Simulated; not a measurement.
According to DFT-LDA with PAW potentials, HgSe in the zinc blende structure (F-43m) relaxes to a = 6.063 Å. Se has 4 nearest neighbours from 2.63 Å (tetrahedral); Hg has 4 nearest neighbours from 2.63 Å (tetrahedral). Its formation energy from the elements is -0.18 eV/atom, with no fitted shifts.

Electronic character: no gap, with almost no states at the Fermi level (zero-gap or semimetallic).

The bulk modulus is 57.9 GPa. The relaxed-ion elastic constants in GPa are C11 = 68.3, C12 = 52.7, C44 = 23.3. The elastic constants imply a Debye temperature near 149 K. The phonon dispersion is stable (no imaginary branch). The highest mode at Γ lies at 132 cm⁻¹.

Measured, for comparison: a (Å) 6.085 [room temperature; 293 K; as given in arXiv:0908.2634] against 6.063; B₀ (GPa) 50.0 [temperature not stated; as given in Cormac Toher, Corey Oses, Jose J. Plata et al., Physical Review Materials (2017), arXiv:1611.05714] against 57.9; K_Hill (GPa) 50.0 [temperature not stated; as given in Cormac Toher, Corey Oses, Jose J. Plata et al., Physical Review Materials (2017), arXiv:1611.05714] against 57.9. The calculation is for a static lattice.

The cell was relaxed with LDA under the symmetry of its start. As this level gives no gap, shear constants depend on the k-mesh and smearing (Fermi–Dirac, 0.1 eV here). As this level gives no gap, phonon frequencies hold no LO–TO term and depend on the k-mesh and smearing (Fermi–Dirac, 0.1 eV here). The references are the lowest solids computed at this level, not always the standard phases. Scalar-relativistic: spin–orbit coupling is off unless named, which matters more the heavier the elements.

Potentials: the later of the program's two PAW sets.
